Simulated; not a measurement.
# BH− (doublet): one geometry, many settings at distance B1–H2 = 1.263 Å

What do other methods and options give for BH− (doublet) at this geometry, and how long do they take?

Program: an electronic-structure code, Gaussian basis. Level of theory: the settings change from run to run. These are calculated values, not measurements.

17 further runs of the same task are left out: 14 that didn't finish, 3 set aside as unsound or not needed.

### Step 1. What is computed

The geometry derives from a PBE0/def2-TZVPD stationary point (not a proven minimum). One bond is set to the value named and the two fragments are kept rigid.

2 atoms, charge -1, spin multiplicity 2.

Atoms are counted from 1 here; the program's logs count them from 0.

Bond lengths: B1–H2 1.263 Å.

### Step 2. NEVPT2(1,4)/6-31++G**

Input file in.yaml:

```yaml
crystal:
  periodic: [false, false, false]
  atoms:
    - {symbol: B, position_ang: [0.000000, 0.000000, 0.000000]}
    - {symbol: H, position_ang: [0.000000, 0.000000, 1.262771]}
basis:
  gaussian: {orbitals: "6-31++G**"}
total_charge: -1
magnetization: {spin_polarized: false, initial_magnetization: 1}
correlation: {method: sc_nevpt2, electrons: outside_noble_gas, active_space: {window: {electrons: 1, orbitals: 4}, states: [{multiplicity: 2, weights: [0.5, 1, 1, 0.5]}], root: 1}}
```

Run with:

```console
$ dft run in.yaml --threads 1 --pin off --events-out ev --progress --plain --max-ram 2393MiB
```

Log:

```text
Functional definition: HF
  name "HF"
  cite "Fock, Z. Phys. 61, 126 (1930) doi:10.1007/BF01340294"
  parent pbe
  exchange = exact_x
  correlation = 0
376 factors; integrals over basis functions are off by at most 2.3e-7 eV
mean field evaluation 1: about -681.2368 eV, gradient 1.4e1 eV
mean field evaluation 2: about -681.2388 eV, gradient 1.4e1 eV
mean field evaluation 4: about -683.0832 eV, gradient 1.9e0 eV
mean field evaluation 8: about -683.1465 eV, gradient 4.2e-3 eV
mean field evaluation 16: about -677.2959 eV, gradient 4.6e-1 eV
mean field evaluation 32: about -680.9376 eV, gradient 9.8e-7 eV
mean field evaluation 64: about -682.4916 eV, gradient 1.3e1 eV
mean field -683.14644119 eV, -25.1051686604 hartree, gradient 1.6e-6 eV, S^2 0.750000; 8 other end points of the search recorded, 0 dependent functions left out
reference -683.14644119 eV, -25.1051686604 hartree; 4, 3 occupied and 21, 22 virtual orbitals, 376 factors
state -683.06149231 eV, -25.1020468467 hartree
state -683.06149231 eV, -25.1020468467 hartree
state -681.56845373 eV, -25.0471786908 hartree
state -680.71833016 eV, -25.0159372259 hartree
state -683.06149231 eV, -25.1020468467 hartree; corrected -685.10804609 eV, -25.1772563108 hartree
state -683.06149231 eV, -25.1020468467 hartree; corrected -685.10804609 eV, -25.1772563108 hartree
state -681.56845373 eV, -25.0471786908 hartree; corrected -683.42359913 eV, -25.1153540268 hartree
state -680.71833016 eV, -25.0159372259 hartree; corrected -682.54070426 eV, -25.0829082388 hartree
an earlier search ended where averaged states of different weights were degenerate, so these states were given the mean of their weights and the orbitals were optimised with it
Total energy: -685.10804609 eV, -25.1772563108 hartree
```

It took 0.39 s on 1 thread of Arm Neoverse V2, shared host.

From the report: 1 determinant; active occupations (of the averaged states) 0.33, 0.25, 0.25, 0.17.

### Step 3. CCSDT on UHF/pcseg-2

Input file in.yaml:

```yaml
crystal:
  periodic: [false, false, false]
  atoms:
    - {symbol: B, position_ang: [0.000000, 0.000000, 0.000000]}
    - {symbol: H, position_ang: [0.000000, 0.000000, 1.262771]}
basis:
  gaussian: {orbitals: pcseg-2}
total_charge: -1
magnetization: {spin_polarized: true, initial_magnetization: 1}
correlation: {method: ccsdt, electrons: outside_noble_gas}
scf: {omitted_lower_state_checks: [cluster_reference]}
```

Launched as before.

Log:

```text
Functional definition: HF
  name "HF"
  cite "Fock, Z. Phys. 61, 126 (1930) doi:10.1007/BF01340294"
  parent pbe
  exchange = exact_x
  correlation = 0
these checks for a lower state are left out or cut short: cluster_reference
493 factors; integrals over basis functions are off by at most 2.2e-7 eV
mean field evaluation 1: about -681.9268 eV, gradient 8.9e0 eV
mean field evaluation 2: about -681.9289 eV, gradient 8.9e0 eV
mean field evaluation 4: about -683.1847 eV, gradient 1.4e0 eV
mean field evaluation 8: about -683.2301 eV, gradient 1.3e-3 eV
mean field evaluation 16: about -683.2756 eV, gradient 4.0e-1 eV
mean field evaluation 32: about -683.2301 eV, gradient 2.9e-6 eV
mean field evaluation 64: about -683.2301 eV, gradient 2.1e-4 eV
mean field evaluation 96: about -683.2877 eV, gradient 1.5e-1 eV
mean field evaluation 128: about -681.8777 eV, gradient 2.9e-3 eV
mean field evaluation 160: about -683.2301 eV, gradient 7.6e-6 eV
mean field -683.28963728 eV, -25.1104310195 hartree, gradient 1.5e-6 eV, S^2 1.077963; 14 other end points of the search recorded, 0 dependent functions left out
1 core orbitals not correlated: weight in the atoms' cores, before any rotation towards them, 1.000 or more for the frozen orbitals, at most 0.000 for the correlated occupied ones
reference -683.28963728 eV, -25.1104310195 hartree; 3, 2 occupied and 40, 41 virtual orbitals, 493 factors
second order -2.10544275 eV of doubles, -0.00000000 eV of singles
cycle   1  -2.46372168 eV  change   -3.6e-1 eV  update   6.3e-2
cycle   2  -2.71668007 eV  change   -2.5e-1 eV  update   3.8e-2
cycle   3  -2.76762218 eV  change   -5.1e-2 eV  update   2.6e-2
cycle   4  -2.83560793 eV  change   -6.8e-2 eV  update   2.1e-2
cycle   5  -2.86632294 eV  change   -3.1e-2 eV  update   1.4e-2
cycle   6  -2.87753105 eV  change   -1.1e-2 eV  update   7.9e-3
cycle   7  -2.88684032 eV  change   -9.3e-3 eV  update   6.0e-3
cycle   8  -2.88753021 eV  change   -6.9e-4 eV  update   5.1e-3
cycle   9  -2.89259595 eV  change   -5.1e-3 eV  update   4.1e-3
cycle  10  -2.90111798 eV  change   -8.5e-3 eV  update   2.7e-3
cycle  11  -2.90165869 eV  change   -5.4e-4 eV  update   1.5e-3
cycle  12  -2.90192546 eV  change   -2.7e-4 eV  update   7.2e-4
cycle  13  -2.90144012 eV  change    4.9e-4 eV  update   3.8e-4
cycle  14  -2.90102734 eV  change    4.1e-4 eV  update   1.7e-4
cycle  15  -2.90106454 eV  change   -3.7e-5 eV  update   6.8e-5
cycle  16  -2.90105738 eV  change    7.2e-6 eV  update   3.4e-5
cycle  17  -2.90107069 eV  change   -1.3e-5 eV  update   1.6e-5
cycle  18  -2.90106549 eV  change    5.2e-6 eV  update   6.6e-6
cycle  19  -2.90106091 eV  change    4.6e-6 eV  update   3.6e-6
cycle  20  -2.90106331 eV  change   -2.4e-6 eV  update   1.5e-6
cycle  21  -2.90106433 eV  change   -1.0e-6 eV  update   7.9e-7
cycle  22  -2.90106483 eV  change   -5.0e-7 eV  update   3.3e-7
cycle  23  -2.90106490 eV  change   -7.0e-8 eV  update   2.0e-7
Total energy: -686.19070218 eV, -25.2170431883 hartree
Checks for a lower state left out: cluster_reference
```

Wall time 4.2 s (1 thread of Arm Neoverse V2, shared host).

From the report: ⟨S²⟩ of the determinant 1.078 (pure doublet: 0.75); correlation -2.9011 eV; T1 0.117; largest double amplitude 0.09.

### Step 4. MRCISD+Q(3,4)/6-31++G**

Input file in.yaml:

```yaml
crystal:
  periodic: [false, false, false]
  atoms:
    - {symbol: B, position_ang: [0.000000, 0.000000, 0.000000]}
    - {symbol: H, position_ang: [0.000000, 0.000000, 1.262771]}
basis:
  gaussian: {orbitals: "6-31++G**"}
total_charge: -1
magnetization: {spin_polarized: false, initial_magnetization: 1}
correlation: {method: fic_mrcisd_q, electrons: outside_noble_gas, active_space: {window: {electrons: 3, orbitals: 4}, states: [{multiplicity: 2, weights: [1, 1, 0.5, 1]}], root: 1}}
```

Same command.

Log:

```text
Functional definition: HF
  name "HF"
  cite "Fock, Z. Phys. 61, 126 (1930) doi:10.1007/BF01340294"
  parent pbe
  exchange = exact_x
  correlation = 0
376 factors; integrals over basis functions are off by at most 2.3e-7 eV
mean field evaluation 1: about -681.2368 eV, gradient 1.4e1 eV
mean field evaluation 2: about -681.2388 eV, gradient 1.4e1 eV
mean field evaluation 4: about -683.0832 eV, gradient 1.9e0 eV
mean field evaluation 8: about -683.1465 eV, gradient 4.2e-3 eV
mean field evaluation 16: about -677.2959 eV, gradient 4.6e-1 eV
mean field evaluation 32: about -680.9376 eV, gradient 9.8e-7 eV
mean field evaluation 64: about -682.4916 eV, gradient 1.3e1 eV
mean field -683.14644119 eV, -25.1051686604 hartree, gradient 1.6e-6 eV, S^2 0.750000; 8 other end points of the search recorded, 0 dependent functions left out
reference -683.14644119 eV, -25.1051686604 hartree; 4, 3 occupied and 21, 22 virtual orbitals, 376 factors
state -683.27256594 eV, -25.1098036596 hartree
state -683.27256594 eV, -25.1098036596 hartree
state -681.73180009 eV, -25.0531815589 hartree
state -681.11524115 eV, -25.0305234357 hartree
contracted CI cycle   1: correlation 0.00000000 eV, 0.0000000000 hartree, residual 1.14e1 eV
contracted CI cycle   2: correlation -2.19623633 eV, -0.0807101964 hartree, residual 2.27e0 eV
contracted CI cycle   3: correlation -2.32947892 eV, -0.0856067713 hartree, residual 7.09e-1 eV
contracted CI cycle   4: correlation -2.34403405 eV, -0.0861416623 hartree, residual 2.51e-1 eV
contracted CI cycle   5: correlation -2.34578651 eV, -0.0862060643 hartree, residual 8.08e-2 eV
contracted CI cycle   6: correlation -2.34599285 eV, -0.0862136471 hartree, residual 3.09e-2 eV
contracted CI cycle   7: correlation -2.34601991 eV, -0.0862146417 hartree, residual 1.11e-2 eV
contracted CI cycle   8: correlation -2.34602373 eV, -0.0862147820 hartree, residual 3.66e-3 eV
contracted CI cycle   9: correlation -2.34602415 eV, -0.0862147974 hartree, residual 1.31e-3 eV
contracted CI cycle  10: correlation -2.34602421 eV, -0.0862147995 hartree, residual 5.14e-4 eV
contracted CI cycle   1: correlation 0.00000000 eV, 0.0000000000 hartree, residual 1.14e1 eV
contracted CI cycle   2: correlation -2.19623633 eV, -0.0807101964 hartree, residual 2.27e0 eV
contracted CI cycle   3: correlation -2.32947892 eV, -0.0856067713 hartree, residual 7.09e-1 eV
contracted CI cycle   4: correlation -2.34403405 eV, -0.0861416623 hartree, residual 2.51e-1 eV
contracted CI cycle   5: correlation -2.34578651 eV, -0.0862060643 hartree, residual 8.08e-2 eV
contracted CI cycle   6: correlation -2.34599285 eV, -0.0862136471 hartree, residual 3.09e-2 eV
contracted CI cycle   7: correlation -2.34601991 eV, -0.0862146416 hartree, residual 1.11e-2 eV
contracted CI cycle   8: correlation -2.34602373 eV, -0.0862147820 hartree, residual 3.66e-3 eV
contracted CI cycle   9: correlation -2.34602415 eV, -0.0862147974 hartree, residual 1.31e-3 eV
contracted CI cycle  10: correlation -2.34602421 eV, -0.0862147995 hartree, residual 5.14e-4 eV
state -683.27256594 eV, -25.1098036596 hartree; corrected -685.78860452 eV, -25.2022663720 hartree
state -683.27256594 eV, -25.1098036596 hartree; corrected -685.78860452 eV, -25.2022663720 hartree
contracted CI cycle   1: correlation 0.00000000 eV, 0.0000000000 hartree, residual 1.08e1 eV
contracted CI cycle   2: correlation -2.17385306 eV, -0.0798876264 hartree, residual 2.24e0 eV
contracted CI cycle   3: correlation -2.29024068 eV, -0.0841647928 hartree, residual 6.65e-1 eV
contracted CI cycle   4: correlation -2.30334489 eV, -0.0846463636 hartree, residual 2.40e-1 eV
contracted CI cycle   5: correlation -2.30488005 eV, -0.0847027797 hartree, residual 7.48e-2 eV
contracted CI cycle   6: correlation -2.30506900 eV, -0.0847097234 hartree, residual 2.75e-2 eV
contracted CI cycle   7: correlation -2.30509800 eV, -0.0847107890 hartree, residual 1.27e-2 eV
contracted CI cycle   8: correlation -2.30510297 eV, -0.0847109716 hartree, residual 4.33e-3 eV
contracted CI cycle   9: correlation -2.30510353 eV, -0.0847109921 hartree, residual 1.52e-3 eV
contracted CI cycle  10: correlation -2.30510360 eV, -0.0847109948 hartree, residual 5.43e-4 eV
state -681.73180009 eV, -25.0531815589 hartree; corrected -684.22438094 eV, -25.1447822155 hartree
contracted CI cycle   1: correlation 0.00000000 eV, 0.0000000000 hartree, residual 1.10e1 eV
contracted CI cycle   2: correlation -2.25952276 eV, -0.0830359300 hartree, residual 2.07e0 eV
contracted CI cycle   3: correlation -2.40000129 eV, -0.0881984206 hartree, residual 7.74e-1 eV
contracted CI cycle   4: correlation -2.42687939 eV, -0.0891861727 hartree, residual 4.11e-1 eV
contracted CI cycle   5: correlation -2.43100682 eV, -0.0893378528 hartree, residual 1.16e-1 eV
contracted CI cycle   6: correlation -2.43138688 eV, -0.0893518197 hartree, residual 3.33e-2 eV
contracted CI cycle   7: correlation -2.43142492 eV, -0.0893532178 hartree, residual 1.19e-2 eV
contracted CI cycle   8: correlation -2.43142947 eV, -0.0893533848 hartree, residual 3.90e-3 eV
contracted CI cycle   9: correlation -2.43142993 eV, -0.0893534018 hartree, residual 1.10e-3 eV
contracted CI cycle  10: correlation -2.43142997 eV, -0.0893534032 hartree, residual 3.56e-4 eV
contracted CI cycle  11: correlation -2.43142997 eV, -0.0893534034 hartree, residual 1.36e-4 eV
contracted CI cycle   1: correlation 0.00000000 eV, 0.0000000000 hartree, residual 1.10e1 eV
contracted CI cycle   2: correlation -2.25952276 eV, -0.0830359300 hartree, residual 2.07e0 eV
contracted CI cycle   3: correlation -2.40000129 eV, -0.0881984206 hartree, residual 7.74e-1 eV
contracted CI cycle   4: correlation -2.42687939 eV, -0.0891861727 hartree, residual 4.11e-1 eV
contracted CI cycle   5: correlation -2.43100682 eV, -0.0893378528 hartree, residual 1.16e-1 eV
contracted CI cycle   6: correlation -2.43138688 eV, -0.0893518197 hartree, residual 3.33e-2 eV
contracted CI cycle   7: correlation -2.43142492 eV, -0.0893532178 hartree, residual 1.19e-2 eV
contracted CI cycle   8: correlation -2.43142947 eV, -0.0893533848 hartree, residual 3.90e-3 eV
contracted CI cycle   9: correlation -2.43142993 eV, -0.0893534018 hartree, residual 1.10e-3 eV
contracted CI cycle  10: correlation -2.43142997 eV, -0.0893534032 hartree, residual 3.56e-4 eV
contracted CI cycle  11: correlation -2.43142997 eV, -0.0893534034 hartree, residual 1.36e-4 eV
state -681.11524115 eV, -25.0305234357 hartree; corrected -683.81158015 eV, -25.1296120663 hartree
state -683.42554519 eV, -25.1154255434 hartree
state -683.21241755 eV, -25.1075932469 hartree
state -681.49958004 eV, -25.0446476294 hartree
state -681.20538275 eV, -25.0338360784 hartree
contracted CI cycle   1: correlation 0.00000000 eV, 0.0000000000 hartree, residual 1.11e1 eV
contracted CI cycle   2: correlation -2.07264264 eV, -0.0761682120 hartree, residual 2.16e0 eV
contracted CI cycle   3: correlation -2.19286543 eV, -0.0805863182 hartree, residual 7.07e-1 eV
contracted CI cycle   4: correlation -2.20789645 eV, -0.0811386978 hartree, residual 2.83e-1 eV
contracted CI cycle   5: correlation -2.21019886 eV, -0.0812233100 hartree, residual 1.03e-1 eV
contracted CI cycle   6: correlation -2.21056119 eV, -0.0812366254 hartree, residual 4.40e-2 eV
contracted CI cycle   7: correlation -2.21061719 eV, -0.0812386831 hartree, residual 1.71e-2 eV
contracted CI cycle   8: correlation -2.21062591 eV, -0.0812390039 hartree, residual 5.86e-3 eV
contracted CI cycle   9: correlation -2.21062687 eV, -0.0812390391 hartree, residual 2.02e-3 eV
contracted CI cycle  10: correlation -2.21062699 eV, -0.0812390434 hartree, residual 7.12e-4 eV
state -683.42554519 eV, -25.1154255434 hartree; corrected -685.79100902 eV, -25.2023547357 hartree
contracted CI cycle   1: correlation 0.00000000 eV, 0.0000000000 hartree, residual 1.13e1 eV
contracted CI cycle   2: correlation -2.18081820 eV, -0.0801435906 hartree, residual 2.28e0 eV
contracted CI cycle   3: correlation -2.30374859 eV, -0.0846611993 hartree, residual 6.45e-1 eV
contracted CI cycle   4: correlation -2.31373709 eV, -0.0850282696 hartree, residual 2.09e-1 eV
contracted CI cycle   5: correlation -2.31490564 eV, -0.0850712132 hartree, residual 6.67e-2 eV
contracted CI cycle   6: correlation -2.31503977 eV, -0.0850761423 hartree, residual 2.36e-2 eV
contracted CI cycle   7: correlation -2.31505592 eV, -0.0850767358 hartree, residual 8.43e-3 eV
contracted CI cycle   8: correlation -2.31505797 eV, -0.0850768113 hartree, residual 2.90e-3 eV
contracted CI cycle   9: correlation -2.31505821 eV, -0.0850768199 hartree, residual 9.49e-4 eV
contracted CI cycle  10: correlation -2.31505823 eV, -0.0850768209 hartree, residual 3.39e-4 eV
state -683.21241755 eV, -25.1075932469 hartree; corrected -685.71530192 eV, -25.1995725509 hartree
contracted CI cycle   1: correlation 0.00000000 eV, 0.0000000000 hartree, residual 1.07e1 eV
contracted CI cycle   2: correlation -2.12770076 eV, -0.0781915608 hartree, residual 2.22e0 eV
contracted CI cycle   3: correlation -2.25845774 eV, -0.0829967911 hartree, residual 7.94e-1 eV
contracted CI cycle   4: correlation -2.28240204 eV, -0.0838767278 hartree, residual 3.70e-1 eV
contracted CI cycle   5: correlation -2.28707681 eV, -0.0840485224 hartree, residual 1.54e-1 eV
contracted CI cycle   6: correlation -2.28788443 eV, -0.0840782019 hartree, residual 6.44e-2 eV
contracted CI cycle   7: correlation -2.28801478 eV, -0.0840829922 hartree, residual 2.54e-2 eV
contracted CI cycle   8: correlation -2.28803815 eV, -0.0840838510 hartree, residual 1.11e-2 eV
contracted CI cycle   9: correlation -2.28804320 eV, -0.0840840369 hartree, residual 5.42e-3 eV
contracted CI cycle  10: correlation -2.28804414 eV, -0.0840840712 hartree, residual 1.99e-3 eV
contracted CI cycle  11: correlation -2.28804426 eV, -0.0840840758 hartree, residual 7.09e-4 eV
contracted CI cycle  12: correlation -2.28804428 eV, -0.0840840764 hartree, residual 2.40e-4 eV
contracted CI cycle  13: correlation -2.28804428 eV, -0.0840840765 hartree, residual 9.44e-5 eV
state -681.49958004 eV, -25.0446476294 hartree; corrected -684.08853830 eV, -25.1397900908 hartree
contracted CI cycle   1: correlation 0.00000000 eV, 0.0000000000 hartree, residual 1.09e1 eV
contracted CI cycle   2: correlation -2.14831757 eV, -0.0789492145 hartree, residual 2.20e0 eV
contracted CI cycle   3: correlation -2.29796761 eV, -0.0844487522 hartree, residual 8.28e-1 eV
contracted CI cycle   4: correlation -2.32839199 eV, -0.0855668273 hartree, residual 4.89e-1 eV
contracted CI cycle   5: correlation -2.33622629 eV, -0.0858547325 hartree, residual 2.06e-1 eV
contracted CI cycle   6: correlation -2.33793429 eV, -0.0859175003 hartree, residual 9.65e-2 eV
contracted CI cycle   7: correlation -2.33828602 eV, -0.0859304262 hartree, residual 4.43e-2 eV
contracted CI cycle   8: correlation -2.33834449 eV, -0.0859325751 hartree, residual 1.51e-2 eV
contracted CI cycle   9: correlation -2.33835093 eV, -0.0859328117 hartree, residual 4.07e-3 eV
contracted CI cycle  10: correlation -2.33835139 eV, -0.0859328286 hartree, residual 1.18e-3 eV
contracted CI cycle  11: correlation -2.33835144 eV, -0.0859328305 hartree, residual 4.47e-4 eV
contracted CI cycle  12: correlation -2.33835145 eV, -0.0859328308 hartree, residual 1.51e-4 eV
state -681.20538275 eV, -25.0338360784 hartree; corrected -683.79208187 eV, -25.1288955179 hartree
state -683.27256594 eV, -25.1098036596 hartree; corrected -685.78860452 eV, -25.2022663720 hartree
state -683.27256594 eV, -25.1098036596 hartree; corrected -685.78860452 eV, -25.2022663720 hartree
state -681.73180009 eV, -25.0531815589 hartree; corrected -684.22438094 eV, -25.1447822155 hartree
state -681.11524115 eV, -25.0305234357 hartree; corrected -683.81158015 eV, -25.1296120663 hartree
an earlier search ended where averaged states of different weights were degenerate, so these states were given the mean of their weights and the orbitals were optimised with it; in the result, neighbours among these states lie up to 6.2e-1 eV apart
Total energy: -685.78860452 eV, -25.2022663720 hartree
```

Wall time 2 s (1 thread of Arm Neoverse V2, shared host).

From the report: 6 determinants; active occupations (of the averaged states) 1.74, 0.52, 0.52, 0.21.

(Part 1 of 2 ends here.)
